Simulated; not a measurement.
**The silicon atom (triplet): wave-function methods side by side, aug-cc-pVDZ**

Aim: climb from Hartree-Fock through coupled cluster and multireference methods for the silicon atom (triplet) at one geometry and basis, and see what each rung misses.

Method: aug-cc-pVDZ, core rule «outside noble gas», up to 5 orbitals frozen; program: unnamed code, Gaussian basis.

To be run: UHF; CCSD(T) on ROHF; CCSD(T) on UHF; BCCD(T) on ROHF; CISD; CCSDT(Q) on ROHF; CCSDT(Q) on UHF; CASSCF and MRCISD+Q, 4 electrons in 4 orbitals; CASSCF and MRCISD+Q(relaxed), 4 electrons in 4 orbitals; CASSCF and NEVPT4(SD), 4 electrons in 4 orbitals; CASSCF and NEVPT2, 4 electrons in 4 orbitals.

**1. The atom**

A free atom, in its lowest state of this spin that the program finds.

1 atom, charge 0, spin multiplicity 3.

In the tables R marks a restricted open-shell determinant and U an unrestricted one; 'valence' is the active space of 4 electrons in 4 orbitals; energies count from the table's Hartree-Fock row.

**2. UHF**

Input file in.yaml:

```yaml
crystal:
  periodic: [false, false, false]
  atoms:
    - {symbol: Si, position_ang: [0.000000, 0.000000, 0.000000]}
basis:
  gaussian: {orbitals: aug-cc-pVDZ}
magnetization: {spin_polarized: true, initial_magnetization: 2}
hamiltonian: {xc: hf}
output: {orbitals: {seedname: orbitals}}
```

On the command line:

```sh
dft run in.yaml --threads 1 --pin off --events-out ev --progress --plain --max-ram 2393MiB
```

Log:

```text
Functional definition: HF
  name "HF"
  cite "Fock, Z. Phys. 61, 126 (1930) doi:10.1007/BF01340294"
  parent pbe
  exchange = exact_x
  correlation = 0
145 factors; integrals over basis functions are off by at most 1.3e-4 eV
mean field evaluation 1: about -7859.7967 eV, gradient 3.7e0 eV
mean field evaluation 2: about -7859.7975 eV, gradient 3.7e0 eV
mean field evaluation 4: about -7860.0345 eV, gradient 1.4e-1 eV
mean field evaluation 8: about -7860.0344 eV, gradient 1.9e-5 eV
mean field evaluation 16: about -7860.0344 eV, gradient 5.8e-3 eV
mean field -7860.03439201 eV, -288.8509361838 hartree, gradient 1.9e-5 eV, S^2 2.013621; 0 other end points of the search recorded, 0 dependent functions left out
reference -7860.03439201 eV, -288.8509361838 hartree; 8, 6 occupied and 19, 21 virtual orbitals, 145 factors
Total energy: -7860.03439201 eV, -288.8509361838 hartree
```

Wall time 0.09 s (1 thread of Arm Neoverse V1, shared host).

From the report: ⟨S²⟩ of the determinant 2.014 (pure triplet: 2.00).

**3. CCSD(T) on ROHF**

Input file in.yaml:

```yaml
crystal:
  periodic: [false, false, false]
  atoms:
    - {symbol: Si, position_ang: [0.000000, 0.000000, 0.000000]}
basis:
  gaussian: {orbitals: aug-cc-pVDZ}
magnetization: {spin_polarized: false, initial_magnetization: 2}
correlation: {method: ccsd_t, electrons: outside_noble_gas}
```

Same command.

Log, cut to the lines that bear on the results:

```text
Functional definition: HF
  name "HF"
  cite "Fock, Z. Phys. 61, 126 (1930) doi:10.1007/BF01340294"
  parent pbe
[...]
145 factors; integrals over basis functions are off by at most 1.3e-4 eV
[...]
mean field -7859.92841036 eV, -288.8470414299 hartree, gradient 8.1e-7 eV, S^2 2.000000; 4 other end points of the search recorded, 0 dependent functions left out
5 core orbitals not correlated: weight in the atoms' cores, before any rotation towards them, 1.000 or more for the frozen orbitals, at most 0.000 for the correlated occupied ones
reference -7859.92841036 eV, -288.8470414299 hartree; 3, 1 occupied and 19, 21 virtual orbitals, 145 factors
second order -1.30274764 eV of doubles, -0.06277589 eV of singles
cycle   1  -1.73866611 eV  change   -3.7e-1 eV  update   5.8e-2
[...]
cycle   9  -1.90004298 eV  change    2.6e-6 eV  update   7.2e-7
perturbative correction -0.03831423 eV, -0.0014080220 hartree
Total energy: -7861.86676757 eV, -288.9182747437 hartree
```

It took 0.33 s on 1 thread of Arm Neoverse V1, shared host.

From the report: correlation -1.9384 eV; T1 0.024; largest double amplitude 0.08.

**4. CCSD(T) on UHF**

Input file in.yaml:

```yaml
crystal:
  periodic: [false, false, false]
  atoms:
    - {symbol: Si, position_ang: [0.000000, 0.000000, 0.000000]}
basis:
  gaussian: {orbitals: aug-cc-pVDZ}
magnetization: {spin_polarized: true, initial_magnetization: 2}
correlation: {method: ccsd_t, electrons: outside_noble_gas}
```

Launched as before.

Log, cut to the lines that bear on the results:

```text
Functional definition: HF
  name "HF"
  cite "Fock, Z. Phys. 61, 126 (1930) doi:10.1007/BF01340294"
  parent pbe
[...]
145 factors; integrals over basis functions are off by at most 1.3e-4 eV
[...]
mean field -7860.03439201 eV, -288.8509361838 hartree, gradient 5.9e-7 eV, S^2 2.013621; 4 other end points of the search recorded, 0 dependent functions left out
5 core orbitals not correlated: weight in the atoms' cores, before any rotation towards them, 1.000 or more for the frozen orbitals, at most 0.000 for the correlated occupied ones
reference -7860.03439201 eV, -288.8509361838 hartree; 3, 1 occupied and 19, 21 virtual orbitals, 145 factors
second order -1.26624603 eV of doubles, -0.00000000 eV of singles
cycle   1  -1.62608202 eV  change   -3.6e-1 eV  update   5.8e-2
[...]
cycle   9  -1.79814953 eV  change    1.3e-6 eV  update   6.0e-7
perturbative correction -0.03504783 eV, -0.0012879839 hartree
Total energy: -7861.86758938 eV, -288.9183049443 hartree
```

It took 0.3 s on 1 thread of Arm Neoverse V1, shared host.

From the report: ⟨S²⟩ of the determinant 2.014 (pure triplet: 2.00); correlation -1.8332 eV; T1 0.011; largest double amplitude 0.08.

**5. BCCD(T) on ROHF**

Input file in.yaml:

```yaml
crystal:
  periodic: [false, false, false]
  atoms:
    - {symbol: Si, position_ang: [0.000000, 0.000000, 0.000000]}
basis:
  gaussian: {orbitals: aug-cc-pVDZ}
magnetization: {spin_polarized: false, initial_magnetization: 2}
correlation: {method: bccd_t, electrons: outside_noble_gas}
```

Launched as before.

Log, cut to the lines that bear on the results:

```text
Functional definition: HF
  name "HF"
  cite "Fock, Z. Phys. 61, 126 (1930) doi:10.1007/BF01340294"
  parent pbe
[...]
145 factors; integrals over basis functions are off by at most 1.3e-4 eV
[...]
mean field -7859.92841036 eV, -288.8470414299 hartree, gradient 8.1e-7 eV, S^2 2.000000; 4 other end points of the search recorded, 0 dependent functions left out
5 core orbitals not correlated: weight in the atoms' cores, before any rotation towards them, 1.000 or more for the frozen orbitals, at most 0.000 for the correlated occupied ones
reference -7859.92841036 eV, -288.8470414299 hartree; 3, 1 occupied and 19, 21 virtual orbitals, 145 factors
second order -1.30274764 eV of doubles, -0.06277589 eV of singles
cycle   1  -1.74644008 eV  change   -3.8e-1 eV  update   5.8e-2
[...]
cycle   8  -1.90190659 eV  change   -1.8e-6 eV  update   2.7e-6
perturbative correction -0.03659370 eV, -0.0013447938 hartree
Total energy: -7861.86691066 eV, -288.9182800019 hartree
```

Run time: 0.39 s. Hardware: 1 thread of Arm Neoverse V1, shared host.

From the report: correlation -1.9385 eV; largest double amplitude 0.08.

**6. CISD**

in.yaml: that of step 5 with these lines changed.

```diff
@@ -7,2 +7,2 @@
 magnetization: {spin_polarized: false, initial_magnetization: 2}
-correlation: {method: bccd_t, electrons: outside_noble_gas}
+correlation: {active_space: {ras: {orbitals: [1, 2, 19], electrons: 4, max_holes: 2, max_particles: 2}, fixed_orbitals: true}}
```

Same command.

Log:

```text
Functional definition: HF
  name "HF"
  cite "Fock, Z. Phys. 61, 126 (1930) doi:10.1007/BF01340294"
  parent pbe
  exchange = exact_x
  correlation = 0
145 factors; integrals over basis functions are off by at most 1.3e-4 eV
mean field evaluation 1: about -7859.5150 eV, gradient 3.8e0 eV
mean field evaluation 2: about -7859.5150 eV, gradient 3.8e0 eV
mean field evaluation 4: about -7859.9268 eV, gradient 5.3e-1 eV
mean field evaluation 8: about -7859.9284 eV, gradient 1.3e-4 eV
mean field evaluation 16: about -7859.9284 eV, gradient 9.6e-5 eV
mean field evaluation 32: about -7859.9284 eV, gradient 5.4e-3 eV
mean field -7859.92841036 eV, -288.8470414299 hartree, gradient 8.1e-7 eV, S^2 2.000000; 3 other end points of the search recorded, 0 dependent functions left out
reference -7859.92841036 eV, -288.8470414299 hartree; 8, 6 occupied and 19, 21 virtual orbitals, 145 factors
state -7861.81826597 eV, -288.9164923425 hartree
Total energy: -7861.81826597 eV, -288.9164923425 hartree
```

It took 0.3 s on 1 thread of Arm Neoverse V1, shared host.

From the report: 622 determinants.

**7. CCSDT(Q) on ROHF**

Input file in.yaml:

```yaml
crystal:
  periodic: [false, false, false]
  atoms:
    - {symbol: Si, position_ang: [0.000000, 0.000000, 0.000000]}
basis:
  gaussian: {orbitals: aug-cc-pVDZ}
magnetization: {spin_polarized: false, initial_magnetization: 2}
correlation: {method: ccsdt_q, electrons: outside_noble_gas}
```

The command is unchanged.

Log, cut to the lines that bear on the results:

```text
Functional definition: HF
  name "HF"
  cite "Fock, Z. Phys. 61, 126 (1930) doi:10.1007/BF01340294"
  parent pbe
[...]
217 factors; integrals over basis functions are off by at most 2.1e-8 eV
[...]
mean field -7859.92841306 eV, -288.8470415292 hartree, gradient 8.5e-7 eV, S^2 2.000000; 4 other end points of the search recorded, 0 dependent functions left out
[...]
5 core orbitals not correlated: weight in the atoms' cores, before any rotation towards them, 1.000 or more for the frozen orbitals, at most 0.000 for the correlated occupied ones
reference -7859.92841306 eV, -288.8470415292 hartree; 3, 1 occupied and 19, 21 virtual orbitals, 217 factors
second order -1.30275611 eV of doubles, -0.06277601 eV of singles
cycle   1  -1.73867071 eV  change   -3.7e-1 eV  update   6.1e-2
[...]
cycle  12  -1.95227777 eV  change   -4.9e-8 eV  update   1.4e-7
perturbative correction -0.00122267 eV, -0.0000449322 hartree
Total energy: -7861.88191350 eV, -288.9188313461 hartree
```

Wall time 1.4 s (1 thread of Arm Neoverse V1, shared host).

From the report: correlation -1.9535 eV; T1 0.024; largest double amplitude 0.08.

**8. CCSDT(Q) on UHF**

Input file in.yaml:

```yaml
crystal:
  periodic: [false, false, false]
  atoms:
    - {symbol: Si, position_ang: [0.000000, 0.000000, 0.000000]}
basis:
  gaussian: {orbitals: aug-cc-pVDZ}
magnetization: {spin_polarized: true, initial_magnetization: 2}
correlation: {method: ccsdt_q, electrons: outside_noble_gas}
```

Same command.

Log:

```text
Functional definition: HF
  name "HF"
  cite "Fock, Z. Phys. 61, 126 (1930) doi:10.1007/BF01340294"
  parent pbe
  exchange = exact_x
  correlation = 0
217 factors; integrals over basis functions are off by at most 2.1e-8 eV
mean field evaluation 1: about -7859.7967 eV, gradient 3.7e0 eV
mean field evaluation 2: about -7859.7975 eV, gradient 3.7e0 eV
mean field evaluation 4: about -7860.0345 eV, gradient 1.4e-1 eV
mean field evaluation 8: about -7860.0344 eV, gradient 5.3e-7 eV
mean field evaluation 16: about -7860.0344 eV, gradient 1.7e-3 eV
mean field evaluation 32: about -7860.0344 eV, gradient 1.4e-2 eV
mean field evaluation 64: about -7850.2391 eV, gradient 1.9e0 eV
mean field -7860.03439493 eV, -288.8509362912 hartree, gradient 6.2e-7 eV, S^2 2.013621; 4 other end points of the search recorded, 0 dependent functions left out
5 core orbitals not correlated: weight in the atoms' cores, before any rotation towards them, 1.000 or more for the frozen orbitals, at most 0.000 for the correlated occupied ones
reference -7860.03439493 eV, -288.8509362912 hartree; 3, 1 occupied and 19, 21 virtual orbitals, 217 factors
second order -1.26625403 eV of doubles, -0.00000000 eV of singles
cycle   1  -1.62608649 eV  change   -3.6e-1 eV  update   6.0e-2
cycle   2  -1.82739726 eV  change   -2.0e-1 eV  update   2.6e-2
cycle   3  -1.84634957 eV  change   -1.9e-2 eV  update   6.2e-3
cycle   4  -1.84772447 eV  change   -1.4e-3 eV  update   1.4e-3
cycle   5  -1.84630201 eV  change    1.4e-3 eV  update   4.7e-4
cycle   6  -1.84634223 eV  change   -4.0e-5 eV  update   1.4e-4
cycle   7  -1.84650565 eV  change   -1.6e-4 eV  update   4.0e-5
cycle   8  -1.84647968 eV  change    2.6e-5 eV  update   1.1e-5
cycle   9  -1.84647825 eV  change    1.4e-6 eV  update   4.4e-6
cycle  10  -1.84647934 eV  change   -1.1e-6 eV  update   1.8e-6
cycle  11  -1.84647957 eV  change   -2.4e-7 eV  update   7.0e-7
cycle  12  -1.84647990 eV  change   -3.2e-7 eV  update   1.7e-7
perturbative correction -0.00117960 eV, -0.0000433493 hartree
Total energy: -7861.88205443 eV, -288.9188365252 hartree
```

Wall time 1.4 s (1 thread of Arm Neoverse V1, shared host).

From the report: ⟨S²⟩ of the determinant 2.014 (pure triplet: 2.00); correlation -1.8477 eV; T1 0.010; largest double amplitude 0.08.

[end of part 1 of 2]
